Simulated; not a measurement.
TlInTe₂ (I4/mcm, No. 140)

These are r²SCAN+rVV10 (plane waves, PAW) values and carry that method's errors.

Run with plane-wave cutoff 560 eV, 6×6×6 k mesh, Fermi–Dirac smearing 0.01 eV, scalar-relativistic PAW data made under PBE.

Cell (relaxed at this level):

```xyz
8
Lattice="-4.2615 4.2615 3.6105 4.2615 -4.2615 3.6105 4.2615 4.2615 -3.6105" Properties=species:S:1:pos:R:3 pbc="T T T"
Tl     0.0000     0.0000     1.8053
Tl     0.0000     0.0000     5.4158
In     0.0000     4.2615     1.8053
In     4.2615     0.0000     1.8053
Te     1.5370     5.7986     0.0000
Te     2.7245     1.5370     0.0000
Te     2.7245    -1.5370     3.6105
Te     1.5370     2.7245     3.6105
```

```
Property                                      Result
-------------------------------------------  -------
band gap                                     0.82 eV
smallest direct gap on the k points sampled  0.93 eV
direct gap at Γ                              2.86 eV
```

Measured, for comparison: band gap 0.75 ± 0.05 eV (temperature not stated, midpoint of the printed range, thermal gap, spread of authors; as tabulated in arXiv:0804.1639).

Spin–orbit coupling is not included; with these elements it can move the gap by several tenths of an eV or more.

Cost on a shared machine: about 100 core-seconds (a rough figure).
